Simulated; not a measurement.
### Question
CdSe (zinc blende, F-43m) is relaxed with DFT-LDA with PAW potentials. What lattice parameters of the conventional cell result?

### Answer
a = 6.007 Å.

### Question
Is it a metal or does it have a gap at this level?

### Answer
A gap of 0.40 eV, direct.

Measured, for comparison: gap (eV) 1.77 [0 K or low temperature; as given in arXiv:1206.3780] against 0.40 (no spin–orbit coupling); a (Å) 6.077 [room temperature; as given in arXiv:1206.3780] against 6.007. The calculation is for a static lattice.

The cell was relaxed with LDA under the symmetry of its start; phonons on a q-mesh show no instability. Scalar-relativistic: spin–orbit coupling is off unless named, which matters more the heavier the elements.

Potentials: the later of the program's two PAW sets.
